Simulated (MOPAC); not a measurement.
**NS (SMILES [N]=S) at PM6-D3H4**

Aim: a structure relaxation of NS. 

Program for the calculation: MOPAC 23.2.5.

9 further runs of the same task are left out: 1 that didn't finish, 8 set aside as unsound or not needed.

**Experimental background.**

NIST CCCBDB quotes, for the gas: dipole moment 1.81 D.

The results are compared with them further down.

## 1. Starting point

NS: 2 atoms, total charge 0, spin state doublet. SMILES: `[N]=S`. All atoms were displaced at random from a relaxed shape. The run starts from this shape.

Bond lengths: N1–S2 1.459 Å.

## 2. A geometry optimisation at PM6-D3H4

Input file mol.mop:

```
PM6-D3H4 GNORM=0.05 BONDS CYCLES=300 DISP DOUBLET EF MULLIK UHF THREADS=1 AUX(PRECISION=6)
Mononitrogen monosulfide, PM6-D3H4

N 0.002710 1 0.001601 1 -0.000209 1
S -0.020884 1 0.014100 1 1.458433 1
```

Started as:

```console
mopac mol.mop
```

mol.out:

```text
MOPAC v23.2.5
PM6-D3H4 CALCULATION RESULTS
[...]
 *  GNORM      - EXIT WHEN GRADIENT NORM DROPS BELOW 0.050
[...]
           Empirical Formula: N S  =     2 atoms
      MOLECULAR POINT GROUP   :   C*v
[...]
 CYCLE:     1 TIME:   0.008 TIME LEFT:  2.00D  GRAD.:     7.111 HEAT:  65.94488
[...]
 CYCLE:     7 TIME:   0.008 TIME LEFT:  2.00D  GRAD.:     0.027 HEAT:  65.93723
[...]
     SCF FIELD WAS ACHIEVED
[...]
                              SUM =         65.93723 KCAL/MOL = FINAL HEAT OF FORMATION
          TOTAL ENERGY            =       -351.61468 EV
          ELECTRONIC ENERGY       =       -578.77982 EV
          CORE-CORE REPULSION     =        227.16514 EV
          COSMO AREA              =         69.30 SQUARE ANGSTROMS
          COSMO VOLUME            =         52.47 CUBIC ANGSTROMS
          GRADIENT NORM           =          0.02666          =       0.01885 PER ATOM
          IONIZATION POTENTIAL    =         10.592193 EV
          ALPHA SOMO LUMO (EV)    =        -10.592 -0.344
          BETA  SOMO LUMO (EV)    =        -10.787 -0.468
          NO. OF ALPHA ELECTRONS  =          6
          NO. OF BETA  ELECTRONS  =          5
          MOLECULAR WEIGHT        =         46.0667         POINT GROUP:  C*v
[...]
                             CARTESIAN COORDINATES
   1    N        0.002705091     0.001607261     0.001258251
   2    S       -0.020879091     0.014093739     1.456965749
           Empirical Formula: N S  =     2 atoms
      MOLECULAR POINT GROUP   :   C*v
[...]
              NET ATOMIC CHARGES AND DIPOLE CONTRIBUTIONS
  ATOM NO.   TYPE          CHARGE      No. of ELECS.   s-Pop       p-Pop       d-Pop
    1          N          -0.265184        5.2652     1.86105     3.40413
    2          S           0.265184        5.7348     1.93945     2.95317     0.84220
 DIPOLE           X         Y         Z       TOTAL
 POINT-CHG.    -0.030     0.016     1.854     1.854
 HYBRID         0.001    -0.001    -0.062     0.062
 SUM           -0.029     0.015     1.793     1.793
[...]
                    (S**2)  =    0.787291
[...]
 * JOB ENDED NORMALLY *
[...]
```

Wall time 0.06 s (1 thread of AMD EPYC 9R45 (Zen 5), shared host).

Steps, from the record of the run:

```tsv
step	energy from the first frame kept (eV)	largest force (eV/Å)
0	0.0000	0.2181
1	-0.0003	0.0044
2	-0.0003	0.0110
3	-0.0003	0.0152
4	-0.0003	0.0125
5	-0.0003	0.0025
6	-0.0003	0.0008
```

After the run. Bond lengths: N1–S2 1.456 Å.

## 3. Summary of results

Level: PM6-D3H4.

| quantity | value |
| --- | --- |
| total energy at the end | -12.92160 Eh |
| dipole moment | 1.79 D |
| HOMO energy (over α and β) | -10.59 eV |
| LUMO energy (over α and β) | -0.47 eV |
| bond length | 1.456 Å |
| heat of formation | 65.9 kcal/mol |
| ⟨S²⟩ | 0.787 |

At the final geometry: Bond lengths: N1–S2 1.456 Å. The optimisation took 6 steps and changed the energy by -0.000 eV. Experiment gives 1.81 D for the dipole moment (NIST CCCBDB), so the computed value is 0.02 D (0.9 %) too low.
